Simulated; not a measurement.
Chalcopyrite ZnSnAs2, treated with r²SCAN+rVV10 (PAW).

Settings: plane-wave cutoff 560 eV, 8×8×8 k mesh, Fermi–Dirac smearing 0.01 eV, scalar-relativistic PAW data made under PBE.

Shape and atoms are relaxed at each volume.

The direct gap at Γ against volume; x = 100 ln(V/24.965 Å³). One gap is withheld.

```
V (Å³/atom)      x  gap (eV)
-----------  -----  --------
23.967       -4.08         ?
24.466       -2.02     0.471
24.965        0.00     0.373
25.464        1.98     0.277
25.964        3.92     0.182
```

Problem. Fit a straight line to the rows shown, give the volume deformation potential and predict the withheld gap.

Solution. Means of the 4 rows: x̄ = 0.970, ȳ = 0.3257 eV. Σ(x − x̄)(y − ȳ) = -0.9534 and Σ(x − x̄)² = 19.604, so the slope is -0.0486 eV per unit of x, and dE_g/d ln V = -4.9 eV. At x = -4.08: 0.3257 + (-0.0486) × (-4.08 − (0.970)) = 0.571 eV. The run gives 0.571 eV, 0.000 eV below the line.

Measured, for comparison: band gap 0.75 eV (temperature not stated, no zero-point or thermal correction, direct or pseudo-direct at Γ, our sources range from 0.65 to 0.75; as tabulated in Ghosh et al. (2024), arXiv:2401.16805).

Spin–orbit coupling is not included.

Note: the bulk modulus comes from volumes at which shape and atoms were relaxed.
